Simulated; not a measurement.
**H₂F (doublet): one geometry, many settings at distance H1–H2 along a hydrogen transfer = 0.955 Å**

Aim: run H₂F (doublet) at one geometry under a spread of methods and options, and see what each costs and gives.

The runs use an electronic-structure code, Gaussian basis; the settings change from run to run.

8 further runs of the same task are left out: 1 for a mislabelled method, 6 that didn't finish, 1 set aside as unsound or not needed.

## (1) The system

The geometry derives from fragments relaxed apart (PBE0/def2-TZVP) and kept rigid, so it is no stationary point. A hydrogen atom is moved between rigid fragments.

3 atoms, charge 0, spin multiplicity 2.

Atoms are counted from 1 here; the program's logs count them from 0.

No contacts short enough for the rule that draws bonds.

## (2) BCCD(T) on ROHF/6-31G

in.yaml

```yaml
crystal:
  periodic: [false, false, false]
  atoms:
    - {symbol: H, position_ang: [0.000000, 0.000000, -1.030333]}
    - {symbol: H, position_ang: [0.000000, 0.000000, -0.075333]}
    - {symbol: F, position_ang: [0.000000, 0.000000, 1.105667]}
basis:
  gaussian: {orbitals: 6-31G, fitting: {mean_field: def2-universal-jkfit}}
magnetization: {spin_polarized: false, initial_magnetization: 1}
correlation: {method: bccd_t, electrons: valence, diis_vectors: 4}
accuracy: high
scf: {lower_state_search: off}
```

On the command line:

```console
$ dft run in.yaml --threads 1 --pin off --events-out ev --progress --plain --max-ram 2393MiB
```

Log, shortened:

```text
Functional definition: HF
  name "HF"
  cite "Fock, Z. Phys. 61, 126 (1930) doi:10.1007/BF01340294"
  parent pbe
[...]
113 factors; integrals over basis functions are off by at most 7.0e-2 eV
[...]
mean field -2732.71123907 eV, -100.4252857375 hartree, gradient 1.6e-8 eV, S^2 0.750000; 0 other end points of the search recorded, 0 dependent functions left out
1 core orbitals not correlated: weight in the atoms' cores, before any rotation towards them, 1.000 or more for the frozen orbitals, at most 0.000 for the correlated occupied ones
reference -2732.71123907 eV, -100.4252857375 hartree; 5, 4 occupied and 7, 8 virtual orbitals, 113 factors
second order -3.83955920 eV of doubles, -0.22137033 eV of singles
cycle   1  -4.05041693 eV  change    2.0e-2 eV  update   4.5e-2
[...]
cycle  23  -4.19358425 eV  change   7.0e-10 eV  update  4.8e-10
perturbative correction -0.03952218 eV, -0.0014524135 hartree
Total energy: -2736.94434550 eV, -100.5808495295 hartree
Checks for a lower state left out: stability, starts, cluster_reference, orbital_swaps, neighbouring_geometries, increment
```

It took 0.3 s on 1 thread of Arm Neoverse V2, shared host.

From the report: correlation -4.2331 eV; largest double amplitude 0.09.

## (3) CCSD(T)/6-31G

Edit in.yaml of step 2 so:

```diff
@@ -9,4 +9,4 @@
 magnetization: {spin_polarized: false, initial_magnetization: 1}
-correlation: {method: bccd_t, electrons: valence, diis_vectors: 4}
-accuracy: high
-scf: {lower_state_search: off}
+hamiltonian: {xc: {name: PBE}}
+correlation: {method: ccsd_t, electrons: all}
+scf: {omitted_lower_state_checks: [cluster_reference]}
```

The command is unchanged.

Log, shortened:

```text
Functional definition: PBE
  name "PBE"
  cite "Perdew, Burke & Ernzerhof, Phys. Rev. Lett. 77, 3865 (1996) doi:10.1103/PhysRevLett.77.3865"
  parent pbe
[...]
113 factors; integrals over basis functions are off by at most 7.0e-2 eV
[...]
mean field -2742.64644613 eV, -100.7903978626 hartree, gradient 5.9e-6 eV, S^2 0.750000; 3 other end points of the search recorded, 0 dependent functions left out
reference -2732.59224249 eV, -100.4209126938 hartree; 6, 5 occupied and 7, 8 virtual orbitals, 113 factors
second order -3.95737463 eV of doubles, -0.33280370 eV of singles
cycle   1  -4.16263548 eV  change    1.4e-1 eV  update   4.4e-2
[...]
cycle   9  -4.33062774 eV  change    5.8e-6 eV  update   7.8e-6
perturbative correction -0.04379677 eV, -0.0016095017 hartree
Total energy: -2736.96666700 eV, -100.5816698296 hartree
Checks for a lower state left out: cluster_reference
```

Run time: 0.57 s. Hardware: 1 thread of Arm Neoverse V2, shared host.

From the report: correlation -4.3744 eV; T1 0.020; largest double amplitude 0.09. The orbitals are Kohn-Sham ones, so correlation energy and T1 don't compare with those on Hartree-Fock orbitals.

## (4) BCCD/6-31G

in.yaml

```yaml
crystal:
  periodic: [false, false, false]
  atoms:
    - {symbol: H, position_ang: [0.000000, 0.000000, -1.030333]}
    - {symbol: H, position_ang: [0.000000, 0.000000, -0.075333]}
    - {symbol: F, position_ang: [0.000000, 0.000000, 1.105667]}
basis:
  gaussian: {orbitals: 6-31G}
magnetization: {spin_polarized: false, initial_magnetization: 1}
hamiltonian: {xc: {name: B3LYP}}
correlation: {method: bccd, electrons: outside_noble_gas, diis_vectors: 2}
```

Same command.

Log, shortened:

```text
Functional definition: B3LYP
  name "B3LYP"
  cite "Stephens, Devlin, Chabalowski & Frisch, J. Phys. Chem. 98, 11623 (1994) doi:10.1021/j100096a001"
  cite "Becke, Phys. Rev. A 38, 3098 (1988) doi:10.1103/PhysRevA.38.3098"
  cite "Lee, Yang & Parr, Phys. Rev. B 37, 785 (1988) doi:10.1103/PhysRevB.37.785"
  cite "Vosko, Wilk & Nusair, Can. J. Phys. 58, 1200 (1980) doi:10.1139/p80-159"
[...]
139 factors; integrals over basis functions are off by at most 8.6e-4 eV
[...]
mean field -2745.36566224 eV, -100.8903272116 hartree, gradient 4.7e-6 eV, S^2 0.750000; 0 other end points of the search recorded, 0 dependent functions left out
[...]
1 core orbitals not correlated: weight in the atoms' cores, before any rotation towards them, 1.000 or more for the frozen orbitals, at most 0.000 for the correlated occupied ones
reference -2732.62530105 eV, -100.4221275736 hartree; 5, 4 occupied and 7, 8 virtual orbitals, 139 factors
second order -3.89555243 eV of doubles, -0.30235844 eV of singles
cycle   1  -4.12947270 eV  change    7.6e-2 eV  update   4.4e-2
[...]
cycle  13  -4.27060649 eV  change    7.8e-6 eV  update   6.3e-6
Total energy: -2736.89590754 eV, -100.5790694673 hartree
```

Run time: 0.42 s. Hardware: 1 thread of Arm Neoverse V2, shared host.

From the report: correlation -4.2706 eV; largest double amplitude 0.09.

## (5) CISDT/6-31G

Edit in.yaml of step 4 so:

```diff
@@ -9,3 +9,2 @@
 magnetization: {spin_polarized: false, initial_magnetization: 1}
-hamiltonian: {xc: {name: B3LYP}}
-correlation: {method: bccd, electrons: outside_noble_gas, diis_vectors: 2}
+correlation: {active_space: {ras: {orbitals: [4, 1, 7], electrons: 9, max_holes: 3, max_particles: 3}, fixed_orbitals: true}}
```

Launched as before.

Log:

```text
Functional definition: HF
  name "HF"
  cite "Fock, Z. Phys. 61, 126 (1930) doi:10.1007/BF01340294"
  parent pbe
  exchange = exact_x
  correlation = 0
139 factors; integrals over basis functions are off by at most 8.6e-4 eV
mean field evaluation 1: about -2731.1116 eV, gradient 2.3e1 eV
mean field evaluation 2: about -2731.1129 eV, gradient 2.3e1 eV
mean field evaluation 4: about -2732.6931 eV, gradient 2.5e0 eV
mean field evaluation 8: about -2732.7096 eV, gradient 1.7e-1 eV
mean field evaluation 16: about -2732.7117 eV, gradient 2.2e-6 eV
mean field evaluation 32: about -2732.4688 eV, gradient 7.3e0 eV
mean field evaluation 64: about -2731.5525 eV, gradient 2.0e-6 eV
mean field -2732.71172873 eV, -100.4253037324 hartree, gradient 2.2e-6 eV, S^2 0.750000; 7 other end points of the search recorded, 0 dependent functions left out
reference -2732.71172873 eV, -100.4253037324 hartree; 6, 5 occupied and 7, 8 virtual orbitals, 139 factors
state -2736.83786889 eV, -100.5769365863 hartree
Total energy: -2736.83786889 eV, -100.5769365863 hartree
```

Run time: 0.57 s. Hardware: 1 thread of Arm Neoverse V2, shared host.

From the report: 5,076 determinants.

## (6) MRCISD+Q(9,5)/6-31G

in.yaml

```yaml
crystal:
  periodic: [false, false, false]
  atoms:
    - {symbol: H, position_ang: [0.000000, 0.000000, -1.030333]}
    - {symbol: H, position_ang: [0.000000, 0.000000, -0.075333]}
    - {symbol: F, position_ang: [0.000000, 0.000000, 1.105667]}
basis:
  gaussian: {orbitals: 6-31G, point_charges: [{charge: -1.00, position_ang: [3.731, -0.678, 0.393]}]}
magnetization: {spin_polarized: false, initial_magnetization: 1}
correlation: {method: fic_mrcisd_q, electrons: valence, active_space: {window: {electrons: 9, orbitals: 5}}}
```

Same command.

Log, shortened:

```text
Functional definition: HF
  name "HF"
  cite "Fock, Z. Phys. 61, 126 (1930) doi:10.1007/BF01340294"
  parent pbe
[...]
139 factors; integrals over basis functions are off by at most 8.6e-4 eV
[...]
mean field -2732.69997255 eV, -100.4248717006 hartree, gradient 9.8e-6 eV, S^2 0.750000; 7 other end points of the search recorded, 0 dependent functions left out
reference -2732.69997255 eV, -100.4248717006 hartree; 6, 5 occupied and 7, 8 virtual orbitals, 139 factors
state -2732.69997255 eV, -100.4248717006 hartree
contracted CI cycle   1: correlation 0.00000000 eV, 0.0000000000 hartree, residual 2.07e1 eV
contracted CI cycle   2: correlation -3.78158120 eV, -0.1389705458 hartree, residual 4.05e0 eV
contracted CI cycle   3: correlation -3.99779418 eV, -0.1469162262 hartree, residual 1.13e0 eV
contracted CI cycle   4: correlation -4.01501925 eV, -0.1475492359 hartree, residual 2.75e-1 eV
contracted CI cycle   5: correlation -4.01613362 eV, -0.1475901881 hartree, residual 6.23e-2 eV
contracted CI cycle   6: correlation -4.01618109 eV, -0.1475919329 hartree, residual 1.05e-2 eV
contracted CI cycle   7: correlation -4.01618260 eV, -0.1475919883 hartree, residual 2.71e-3 eV
contracted CI cycle   8: correlation -4.01618270 eV, -0.1475919918 hartree, residual 4.92e-4 eV
state -2732.69997255 eV, -100.4248717006 hartree; corrected -2736.92416111 eV, -100.5801077671 hartree
Total energy: -2736.92416111 eV, -100.5801077671 hartree
```

It took 0.18 s on 1 thread of Arm Neoverse V2, shared host.

From the report: 5 determinants; active occupations 2.00, 2.00, 2.00, 2.00, 1.00.

## (7) MRCISD+Q(relaxed)(5,8)/6-31G

in.yaml

```yaml
crystal:
  periodic: [false, false, false]
  atoms:
    - {symbol: H, position_ang: [0.000000, 0.000000, -1.030333]}
    - {symbol: H, position_ang: [0.000000, 0.000000, -0.075333]}
    - {symbol: F, position_ang: [0.000000, 0.000000, 1.105667]}
basis:
  gaussian: {orbitals: 6-31G, point_charges: [{charge: 1.00, position_ang: [4.003, -0.817, 0.459]}]}
magnetization: {spin_polarized: false, initial_magnetization: 1}
correlation: {method: fic_mrcisd_q_relaxed, electrons: outside_noble_gas, active_space: {window: {electrons: 5, orbitals: 8}, states: [{multiplicity: 2, weights: [0.5, 0.5, 1]}], root: 1}}
```

The command is unchanged.

Log, shortened:

```text
Functional definition: HF
  name "HF"
  cite "Fock, Z. Phys. 61, 126 (1930) doi:10.1007/BF01340294"
  parent pbe
[...]
210 factors; integrals over basis functions are off by at most 2.6e-8 eV
[...]
mean field -2732.73503315 eV, -100.4261601541 hartree, gradient 2.3e-6 eV, S^2 0.750000; 7 other end points of the search recorded, 0 dependent functions left out
reference -2732.73503315 eV, -100.4261601541 hartree; 6, 5 occupied and 7, 8 virtual orbitals, 210 factors
state -2734.00882071 eV, -100.4729709833 hartree
state -2732.96227229 eV, -100.4345110383 hartree
state -2732.91225838 eV, -100.4326730611 hartree
contracted CI cycle   1: correlation -0.00000000 eV, -0.0000000000 hartree, residual 1.39e1 eV
contracted CI cycle   2: correlation -2.35751934 eV, -0.0866372376 hartree, residual 4.14e0 eV
contracted CI cycle   3: correlation -2.67841237 eV, -0.0984298392 hartree, residual 2.55e0 eV
[...]
contracted CI cycle  13: correlation -1.61208324 eV, -0.0592429663 hartree, residual 3.39e-2 eV
contracted CI cycle  14: correlation -1.61209451 eV, -0.0592433806 hartree, residual 1.32e-2 eV
contracted CI cycle  15: correlation -1.61209656 eV, -0.0592434558 hartree, residual 7.47e-3 eV
contracted CI cycle  16: correlation -1.61209713 eV, -0.0592434767 hartree, residual 3.46e-3 eV
contracted CI cycle  17: correlation -1.61209741 eV, -0.0592434872 hartree, residual 3.66e-3 eV
contracted CI cycle  18: correlation -1.61247598 eV, -0.0592573994 hartree, residual 4.34e0 eV
contracted CI cycle  19: correlation -1.61209710 eV, -0.0592434758 hartree, residual 3.58e-3 eV
contracted CI cycle  20: correlation -1.61209722 eV, -0.0592434801 hartree, residual 1.21e-3 eV
contracted CI cycle  21: correlation -1.61209725 eV, -0.0592434811 hartree, residual 9.82e-4 eV
state -2732.91225838 eV, -100.4326730611 hartree; corrected -2734.56036117 eV, -100.4932397214 hartree
Total energy: -2734.61054130 eV, -100.4950838073 hartree
```

Run time: 10 s. Hardware: 1 thread of Arm Neoverse V2, shared host; peak memory 0.26 GiB.

From the report: 1,568 determinants; active occupations (of the averaged states) 1.74, 1.74, 1.49, 0.01, 0.01, 0.01, 0.00, 0.00.

## (8) CCSDTQ on ROHF/6-31G

in.yaml

```yaml
crystal:
  periodic: [false, false, false]
  atoms:
    - {symbol: H, position_ang: [0.000000, 0.000000, -1.030333]}
    - {symbol: H, position_ang: [0.000000, 0.000000, -0.075333]}
    - {symbol: F, position_ang: [0.000000, 0.000000, 1.105667]}
basis:
  gaussian: {orbitals: 6-31G}
magnetization: {spin_polarized: false, initial_magnetization: 1}
hamiltonian: {pseudopotentials: {relativity: scalar}}
correlation: {method: ccsdtq, electrons: all}
```

Launched as before.

Log, shortened:

```text
Functional definition: HF
  name "HF"
  cite "Fock, Z. Phys. 61, 126 (1930) doi:10.1007/BF01340294"
  parent pbe
[...]
210 factors; integrals over basis functions are off by at most 2.4e-8 eV
[...]
mean field -2734.92027158 eV, -100.5064661850 hartree, gradient 6.3e-7 eV, S^2 0.750000; 7 other end points of the search recorded, 0 dependent functions left out
[...]
determinant -2734.92027158 eV, -100.5064661850 hartree, with singles and doubles -2739.13598446 eV, -100.6613907758 hartree
determinant -2733.76913639 eV, -100.4641627469 hartree, with singles and doubles -2736.82949542 eV, -100.5766288671 hartree
reference -2734.92027158 eV, -100.5064661850 hartree; 6, 5 occupied and 7, 8 virtual orbitals, 210 factors
second order -3.86229595 eV of doubles, -0.22349180 eV of singles
cycle   1  -4.04249714 eV  change    5.3e-2 eV  update   4.7e-2
[...]
cycle  14  -4.27199733 eV  change   -4.0e-7 eV  update   6.6e-7
Total energy: -2739.19226891 eV, -100.6634591911 hartree
Relativity: scalar
```

Run time: 22 s. Hardware: 1 thread of Arm Neoverse V2, shared host; peak memory 0.42 GiB.

From the report: correlation -4.2720 eV; T1 0.020; largest double amplitude 0.10.

## (9) All runs side by side

Where basis and cores are those of an earlier FCI/6-31G run (-2736.9598 eV), and the state is the same kind, the miss against it is given.

```csv
level,correlated,functions,energy (eV),from FCI (meV),time
BCCD(T) on ROHF/6-31G,valence,13,-2736.9443,15.5,0.3 s
CCSD(T)/6-31G (on PBE orbitals),all,13,-2736.9667,,0.57 s
BCCD/6-31G (on B3LYP orbitals),outside noble gas,13,-2736.8959,63.9,0.42 s
CISDT/6-31G,outside noble gas,13,-2736.8379,122.0,0.57 s
"MRCISD+Q(9,5)/6-31G (beside a point charge)",valence,13,-2736.9242,,0.18 s
"MRCISD+Q(relaxed)(5,8)/6-31G (excited root 1 of an average, beside a point charge)",outside noble gas,13,-2734.6105,,10 s
CCSDTQ on ROHF/6-31G (relativity set),all,13,-2739.1923,,22 s
```

## (10) Summary of results

```
quantity                                                value
    runs                                                    7
quickest  MRCISD+Q(9,5)/6-31G (beside a point charge), 0.18 s
 slowest          CCSDTQ on ROHF/6-31G (relativity set), 22 s
```

What this shows: Total energies in different bases, with other cores or another treatment of relativity can't be set against each other. CCSDTQ on ROHF/6-31G (relativity set) took 125 times as long as MRCISD+Q(9,5)/6-31G (beside a point charge); the jobs differ in more than the method. Among the correlated runs with a miss given, it spans +16 to +122 meV. Cores frozen from Kohn-Sham orbitals shift the total energy.
